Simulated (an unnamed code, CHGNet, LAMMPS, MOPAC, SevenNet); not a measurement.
## How well does each level of theory give the elastic constant C12 of rock-salt PbS?

Reference value: 16.2 GPa (measured, temperature not stated, not corrected to a static lattice; as tabulated in Oses et al. (2018), arXiv:1811.08464).

```json
[
 {"level (code)": "ionic model fan2014 (rigid ions, LAMMPS)", "value (GPa)": "16.2", "cell (Å³/atom)": "26.19", "difference (%)": "0.0"},
 {"level (code)": "PM6 semi-empirical Hartree-Fock (MOPAC) (MOPAC)", "value (GPa)": "42.6", "cell (Å³/atom)": "20.82", "difference (%)": "+163"},
 {"level (code)": "PM7 semi-empirical Hartree-Fock (MOPAC) (MOPAC)", "value (GPa)": "139", "cell (Å³/atom)": "27.62", "difference (%)": "+758"},
 {"level (code)": "CHGNet-r²SCAN (CHGNet)", "value (GPa)": "47.1", "cell (Å³/atom)": "26.69", "difference (%)": "+191"},
 {"level (code)": "SevenNet-l3i5 (SevenNet)", "value (GPa)": "21.5", "cell (Å³/atom)": "27.12", "difference (%)": "+33"},
 {"level (code)": "LDA (unnamed code)", "value (GPa)": "16.1", "cell (Å³/atom)": "24.97", "difference (%)": "-0.6"},
 {"level (code)": "PBE (unnamed code)", "value (GPa)": "16.8", "cell (Å³/atom)": "27.12", "difference (%)": "+3.7"},
 {"level (code)": "PBEsol (unnamed code)", "value (GPa)": "15.9", "cell (Å³/atom)": "25.71", "difference (%)": "-1.9"},
 {"level (code)": "r²SCAN (unnamed code)", "value (GPa)": "17.7", "cell (Å³/atom)": "26.66", "difference (%)": "+9.3"}
]
```

Leaving aside ionic model fan2014, which can be fitted to such values or carry a doubt: The reference's temperature isn't stated, so close values are not ranked against it. Off by more than 25 % (a bound picked here): PM6 semi-empirical Hartree-Fock (MOPAC) (+163 %), PM7 semi-empirical Hartree-Fock (MOPAC) (+758 %), CHGNet-r²SCAN (+191 %), SevenNet-l3i5 (+33 %).

The reference has no zero-point or thermal correction, while the calculations are for a static lattice, so the differences are not the levels' errors alone.  Density-functional levels without +SOC have no spin–orbit coupling. PM6 semi-empirical Hartree-Fock (MOPAC): the relaxed volume lies over a fifth from the starting cell. PM6 semi-empirical Hartree-Fock (MOPAC), PM7 semi-empirical Hartree-Fock (MOPAC): the method was fitted mainly to molecules. PM6 semi-empirical Hartree-Fock (MOPAC), PM7 semi-empirical Hartree-Fock (MOPAC): the run uses a supercell at the zone centre in place of a k mesh. LDA: the solid has no gap at this level, which affects its response. Each level is taken at its own relaxed cell. Cutoffs and k meshes differ between the levels. The unnamed code's density-functional and Hartree–Fock values are scalar-relativistic unless marked +SOC, with PAW data made under PBE.

Empirical potentials (ionic model fan2014) are fitted to chosen data, which need not cover the solid at hand: agreement can be built in, and what lay outside the fit can be far off. Machine-learned potentials (CHGNet-r²SCAN, SevenNet-l3i5) are trained on DFT data, which may include these solids.

Differences are worked out from the printed values.

The unnamed code is an electronic-structure program.
